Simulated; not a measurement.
CuI:
```cif
data_Cu4I4
_chemical_formula_sum 'I4 Cu4'
_space_group_name_H-M_alt 'F-43m'
_space_group_IT_number 216
_space_group_name_Hall 'F -4 2 3'
_cell_length_a 5.93939
_cell_length_b 5.93939
_cell_length_c 5.93939
_cell_angle_alpha 90.000
_cell_angle_beta 90.000
_cell_angle_gamma 90.000
loop_
_atom_site_label
_atom_site_type_symbol
_atom_site_symmetry_multiplicity
_atom_site_Wyckoff_symbol
_atom_site_fract_x
_atom_site_fract_y
_atom_site_fract_z
_atom_site_occupancy
I1 I 4 c 0.25000 0.25000 0.25000 1
Cu1 Cu 4 a 0.00000 0.00000 0.00000 1
```
(The calculation used a cell of 2 atoms; values per cell refer to that cell.)

A property workflow with the unnamed program at the PBEsol level (PAW), all on one shared machine, so costs are rough. They are CPU times relative to one bare SCF run on the 8×8×8 mesh. The meshes differ between some steps, but most of the spread comes from the kind of step: at 8×8×8 alone the costs run from 2 to 100.

| step | k-mesh, cutoff | relative cost |
|---|---|---|
| first relaxation (coarse mesh) | 7×7×7, 420 eV | 7 |
| final relaxation | 8×8×8, 420 eV | 5 |
| SCF, bands and DOS | 8×8×8, 420 eV | 7 |
| effective masses | 8×8×8, 420 eV | 2 |
| optical spectrum (independent particles) | 7×7×7, 420 eV | 8 |
| SCF and bands with spin–orbit coupling | 7×7×7, 420 eV | 10 |
| HSE06 SCF and levels | 6×6×6, 420 eV | 40 |
| elastic tensor (finite strains) | 8×8×8, 420 eV | 50 |
| ε∞, Born charges and Raman tensors (DFPT) | 8×8×8, 420 eV | 100 |
| six volumes for the equation of state | 8×8×8, 420 eV | 6 |

What the dearer levels buy for the gap (measured 3.12 eV: temperature not stated; as given in arXiv:2211.14644):

```csv
level,"k-mesh, cutoff",gap (eV),miss (eV)
PBEsol,"8×8×8, 420 eV",1.17,-1.95
PBEsol + spin–orbit,"7×7×7, 420 eV",1.00,-2.12
HSE06,"6×6×6, 420 eV",2.76,-0.36
```

The cheapest level within 20 % of the measured gap is HSE06.

Two routes to the bulk modulus. The equation of state gives 49.3 GPa at cost 6; the elastic tensor gives K_Reuss = 49.4 GPa at cost 50, with the shear constants besides. The equation of state is cheaper. The moduli differ by 0.1 %.

Two routes to ε∞ (mean of the diagonal, meshes as listed). Independent particles give 7.17 at cost 8; DFPT with local fields gives 6.70 at cost 100 (that run also yields Born charges and Raman tensors, which are part of its cost); measured 4.84.

Symmetry was held in the PBEsol relaxation. The run is not spin-polarised. Spin–orbit coupling is left out wherever it is not named.

Potentials: the later of the program's two PAW sets.
